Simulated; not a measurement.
Chalcopyrite AgAlS₂, treated with PBE (plane waves, PAW).

Settings: plane-wave cutoff 520 eV, 8×8×8 k mesh, Fermi–Dirac smearing 0.01 eV, no spin polarisation, scalar-relativistic PAW data made under PBE.

Cell (measured lattice):

```xyz
8
Lattice="-2.8600 2.8600 5.0650 2.8600 -2.8600 5.0650 2.8600 2.8600 -5.0650" Properties=species:S:1:pos:R:3 pbc="T T T"
Al     0.0000     0.0000     5.0650
Al     2.8600     0.0000     2.5325
Ag     0.0000     0.0000     0.0000
Ag     0.0000     2.8600     2.5325
S      1.2139     1.4300     6.3313
S      1.4300    -1.2139     3.7988
S      1.6461     1.4300     1.2662
S      1.4300     4.0739    -1.2663
```

Task: What does this level give for the band gap?

Result: 
band gap: 1.96 eV

Measured, for comparison: band gap 3.6 eV (temperature not stated, no zero-point or thermal correction, direct or pseudo-direct at Γ; as tabulated in Ghosh et al. (2024), arXiv:2401.16805).

Note: cell and atoms aren't relaxed at this level (largest force component 0.21 eV/Å, pressure 2.8 GPa).

Spin–orbit coupling is not included.

It cost about 80 core-seconds (a rough figure) of CPU time.
